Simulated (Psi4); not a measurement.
# C2H4F2 (1,1-difluoroethane): B3LYP/6-31G(d) (spherical functions), part 2 of 2

Psi4 1.11. Earlier steps stand in the parts before.

### 3 The distorted shape, same level

File c2h4f2.xyz:

```xyz
8
C2H4F2
C      0.480309     0.986682    -0.145536
C      0.425009    -0.509118    -0.177036
F      1.402509    -1.034318     0.610264
F      0.645209    -0.963018    -1.440736
H      1.458409     1.320982    -0.494236
H      0.319809     1.341882     0.872964
H     -0.293991     1.399682    -0.792836
H     -1.006100    -1.136400     0.329500
```

File run.py:

```python
import numpy as np
from ase.calculators.psi4 import Psi4
from ase.io import read

mol = read('c2h4f2.xyz')
calc = Psi4(atoms=mol, method='b3lyp', basis='6-31G*', memory='1600MB', num_threads=1, charge=0, multiplicity=1, label='psi4-calc', reference='rks')
calc.psi4.set_options({'puream': True, 'e_convergence': 1e-09, 'd_convergence': 1e-08, 'scf_type': 'pk', 'dft_radial_points': 99, 'dft_spherical_points': 590})
mol.calc = calc

print(f'energy: {mol.get_potential_energy():.6f} eV')
```

Started as:

```
$ python run.py
```

psi4-calc.dat:

```text
=> Loading Basis Set <=

    Name: 6-31G*
    Role: ORBITAL
    Keyword: BASIS

         ---------------------------------------------------------
                                   SCF
                              RKS Reference
                        1 Threads,   1525 MiB Core
         ---------------------------------------------------------

  ==> Geometry <==

    Molecular point group: c1
    Full point group: C1

    Geometry (in Angstrom), charge = 0, multiplicity = 1:

       Center              X                  Y                   Z               Mass
    ------------   -----------------  -----------------  -----------------  -----------------
         C           -0.280716254018     1.429923294719     0.153333329917    12.000000000000
         C           -0.336016254018    -0.065876705281     0.121833329917    12.000000000000
         F            0.641483745982    -0.591076705281     0.909133329917    18.998403162730
         F           -0.115816254018    -0.519776705281    -1.141866670083    18.998403162730
         H            0.697383745982     1.764223294719    -0.195366670083     1.007825032230
         H           -0.441216254018     1.785123294719     1.171833329917     1.007825032230
         H           -1.055016254018     1.842923294719    -0.493966670083     1.007825032230
         H           -1.767125254018    -0.693158705281     0.628369329917     1.007825032230

  Running in c1 symmetry.

  Rotational constants: A =      0.30731  B =      0.29116  C =      0.17355 [cm^-1]
  Rotational constants: A =   9212.85321  B =   8728.82912  C =   5202.98982 [MHz]
  Nuclear repulsion =  130.551355021501649

  Charge       = 0
  Multiplicity = 1
  Electrons    = 34
  Nalpha       = 17
  Nbeta        = 17

  ==> Algorithm <==

  SCF Algorithm Type is PK.
  DIIS enabled.
  MOM disabled.
  Fractional occupation disabled.
  Guess Type is SAD.
  Energy threshold   = 1.00e-09
  Density threshold  = 1.00e-08
  Integral threshold = 1.00e-12

  ==> Primary Basis <==

  Basis Set: 6-31G*
    Blend: 6-31G*
    Number of shells: 32
    Number of basis functions: 64
    Number of Cartesian functions: 68
    Spherical Harmonics?: true
    Max angular momentum: 2

  ==> DFT Potential <==

   => LibXC <=

    Version 7.1.2

   => Composite Functional: B3LYP <=

    B3LYP Hyb-GGA Exchange-Correlation Functional

    Deriv               =              1
    GGA                 =           TRUE
    Meta                =          FALSE

    Exchange Hybrid     =           TRUE
    MP2 Hybrid          =          FALSE

   => Exchange Functionals <=

    0.0800   Slater exchange
    0.7200         Becke 88

   => Exact (HF) Exchange <=

    0.2000               HF

   => Correlation Functionals <=

    0.1900   Vosko, Wilk & Nusair (VWN5_RPA)
    0.8100   Lee, Yang & Parr

   => LibXC Density Thresholds  <==

    XC_HYB_GGA_XC_B3LYP:  1.00E-15

   => Molecular Quadrature <=

    Radial Scheme          =       TREUTLER
    Pruning Scheme         =           NONE
    Nuclear Scheme         =       TREUTLER

    Blocking Scheme        =         OCTREE
    BS radius alpha        =              1
    Pruning alpha          =              1
    Radial Points          =             99
    Spherical Points       =            590
    Total Points           =         442129
    Total Blocks           =           3163
    Max Points             =            256
    Max Functions          =             64
    Weights Tolerance      =       1.00E-15

  ==> Integral Setup <==

  Using in-core PK algorithm.
   Calculation information:
      Number of atoms:                   8
      Number of AO shells:              32
      Number of primitives:             76
      Number of atomic orbitals:        68
      Number of basis functions:        64

      Integral cutoff                 1.00e-12
      Number of threads:                 1

  Performing in-core PK
  Using 4328480 doubles for integral storage.
  We computed 136647 shell quartets total.
  Whereas there are 139656 unique shell quartets.

  ==> DiskJK: Disk-Based J/K Matrices <==

    J tasked:                  Yes
    K tasked:                  Yes
    wK tasked:                  No
    Memory [MiB]:              416
    Schwarz Cutoff:          1E-12

  Cached 100.0% of DFT collocation blocks in 0.711 [GiB].

  Minimum eigenvalue in the overlap matrix is 6.5492754528E-03.
  Reciprocal condition number of the overlap matrix is 1.4130664262E-03.
    Using symmetric orthogonalization.

  ==> Pre-Iterations <==

  SCF Guess: Superposition of Atomic Densities via on-the-fly atomic UHF (no occupation information).

   -------------------------
    Irrep   Nso     Nmo
   -------------------------
     A         64      64
   -------------------------
    Total      64      64
   -------------------------

  ==> Iterations <==

                        Total Energy        Delta E     RMS |[F,P]|

   @RKS iter SAD:  -277.68135506843589   -2.77681e+02   0.00000e+00
   @RKS iter   1:  -278.05857261312991   -3.77218e-01   9.45807e-03 ADIIS/DIIS
   @RKS iter   2:  -277.99789232673800    6.06803e-02   1.07754e-02 ADIIS/DIIS
   @RKS iter   3:  -278.22611633821884   -2.28224e-01   9.51331e-04 ADIIS/DIIS
   @RKS iter   4:  -278.22748353905104   -1.36720e-03   4.07057e-04 ADIIS/DIIS
   @RKS iter   5:  -278.22774766941575   -2.64130e-04   5.36395e-05 DIIS
   @RKS iter   6:  -278.22775256338849   -4.89397e-06   2.90518e-05 DIIS
   @RKS iter   7:  -278.22775428825605   -1.72487e-06   6.30874e-06 DIIS
   @RKS iter   8:  -278.22775437272509   -8.44690e-08   4.14110e-07 DIIS
   @RKS iter   9:  -278.22775437315835   -4.33261e-10   4.88839e-08 DIIS
   @RKS iter  10:  -278.22775437316477   -6.42331e-12   7.04744e-09 DIIS
  Energy and wave function converged.

  ==> Post-Iterations <==

   Electrons on quadrature grid:
      Ntotal   =   34.0000002095 ; deviation = 2.095e-07

    Orbital Energies [Eh]
    ---------------------

    Doubly Occupied:

       1A    -24.705373     2A    -24.705313     3A    -10.378577
       4A    -10.196108     5A     -1.252076     6A     -1.193438
       7A     -0.776333     8A     -0.634660     9A     -0.546518
      10A     -0.514917    11A     -0.506800    12A     -0.437127
      13A     -0.424044    14A     -0.408812    15A     -0.388793
      16A     -0.387389    17A     -0.299030

    Virtual:

      18A     -0.011674    19A      0.112803    20A      0.126082
      21A      0.140952    22A      0.181548    23A      0.208307
      24A      0.229087    25A      0.491359    26A      0.518760
      27A      0.555744    28A      0.576464    29A      0.581031
      30A      0.641344    31A      0.772904    32A      0.831100
      33A      0.862444    34A      0.879695    35A      0.954729
      36A      1.151700    37A      1.191523    38A      1.198976
      39A      1.237139    40A      1.284620    41A      1.349700
      42A      1.400931    43A      1.401735    44A      1.423619
      45A      1.561785    46A      1.727799    47A      1.764945
      48A      1.796594    49A      1.817541    50A      1.859511
      51A      1.912878    52A      1.931629    53A      2.045370
      54A      2.056710    55A      2.176773    56A      2.179021
      57A      2.205061    58A      2.222921    59A      2.410200
      60A      2.604991    61A      2.619353    62A      2.734103
      63A      3.008642    64A      3.018717

    Final Occupation by Irrep:
              A
    DOCC [    17 ]
    NA   [    17 ]
    NB   [    17 ]

  @RKS Final Energy:  -278.22775437316477

   => Energetics <=

    Nuclear Repulsion Energy =            130.5513550215016494
    One-Electron Energy =                -642.7899005074251590
    Two-Electron Energy =                 260.8415882909886250
    DFT Exchange-Correlation Energy =     -26.8307971782299077
    Empirical Dispersion Energy =           0.0000000000000000
    VV10 Nonlocal Energy =                  0.0000000000000000
    Total Energy =                       -278.2277543731647711

Computation Completed

Properties will be evaluated at   0.000000,   0.000000,   0.000000 [a0]

Properties computed using the SCF density matrix

 Multipole Moments:

 ------------------------------------------------------------------------------------
     Multipole            Electronic (a.u.)      Nuclear  (a.u.)        Total (a.u.)
 ------------------------------------------------------------------------------------

 L = 1.  Multiply by 2.5417464519 to convert [e a0] to [Debye]
 Dipole X            :          2.7214088           -2.9014130           -0.1800042
 Dipole Y            :         -4.7545700            5.4532016            0.6986317
 Dipole Z            :         -1.1700217            1.2609561            0.0909344
 Magnitude           :                                                    0.7271566

 ------------------------------------------------------------------------------------

	total time  =          8 seconds =       0.13 minutes
```

The script printed:

```text
energy: -7570.962827 eV
```

Wall time 9.6 s (1 thread of Intel Xeon Platinum 8488C (Sapphire Rapids), shared host); peak memory 1 GiB.

### 4 Summary of results

This closing draws on all 2 parts.

Level: B3LYP/6-31G* (spherical functions).

| quantity | value |
| --- | --- |
| first shape: total energy | -278.29789 Eh |
| first shape: dipole moment | 1.94 D |
| first shape: HOMO energy | -8.94 eV |
| first shape: LUMO energy | 2.90 eV |
| first shape: HOMO–LUMO gap | 11.84 eV |
| distorted shape: total energy | -278.22775 Eh |
| distorted shape: dipole moment | 1.85 D |
| distorted shape: HOMO energy | -8.14 eV |
| distorted shape: LUMO energy | -0.32 eV |
| distorted shape: HOMO–LUMO gap | 7.82 eV |
| energy change with the C2–H8 bond stretched from 1.095 to 1.643 Å | 1.908 eV |

With the C2–H8 bond stretched from 1.095 to 1.643 Å the energy rises by 1.91 eV (184 kJ/mol). The first shape isn't relaxed at this level, so the change isn't measured from a minimum. Experiment gives 2.27 D for the dipole moment (NIST CCCBDB), so the computed value is 0.33 D (15 %) too low.
